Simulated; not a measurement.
Results of r²SCAN (PAW) for antifluorite Mg2Si.

Settings: plane-wave cutoff 560 eV, 10×10×10 k mesh, Fermi–Dirac smearing 0.01 eV, scalar-relativistic PAW data made under PBE.

Energies at three volumes about the minimum:

```json
[
 {"V (Å³/atom)": "20.791", "E − E_lowest (meV/atom)": "1.60"},
 {"V (Å³/atom)": "21.215", "E − E_lowest (meV/atom)": "0.00"},
 {"V (Å³/atom)": "21.639", "E − E_lowest (meV/atom)": "1.48"}
]
```

Fit a parabola by hand: where is the minimum, what lattice constant follows, and what is the bulk modulus?

Slopes: (0.00 − 1.60)/(21.215 − 20.791) = -3.774 and (1.48 − 0.00)/(21.639 − 21.215) = 3.491 meV/Å³. Curvature E″ = 2 × (3.491 − (-3.774))/(21.639 − 20.791) = 17.134 meV/Å⁶. From the middle of the first interval, the slope vanishes at V0 = 21.0030 − (-3.774)/17.134 = 21.223 Å³/atom. B = V0 E″ = 21.223 × 17.134 meV/Å³ × 0.1602 GPa per meV/Å³ = 58.3 GPa. With 12 atoms in the cube, a = (12 × 21.223)^(1/3) = 6.339 Å. The full Birch–Murnaghan fit to all volumes gives V0 = 21.216 Å³/atom and B0 = 58.1 GPa.

Measured, for comparison: bulk modulus 55 GPa (temperature not stated, no zero-point or thermal correction, our sources range from 47.0 to 55.0; as tabulated in Råsander and Moram (2015), arXiv:1505.02379). Computed (rounded) less measured: bulk modulus not scored (sources differ). A static lattice is as a rule a little smaller and stiffer than an uncorrected measurement, which narrows the difference in the bulk modulus and would widen misses of the other sign.
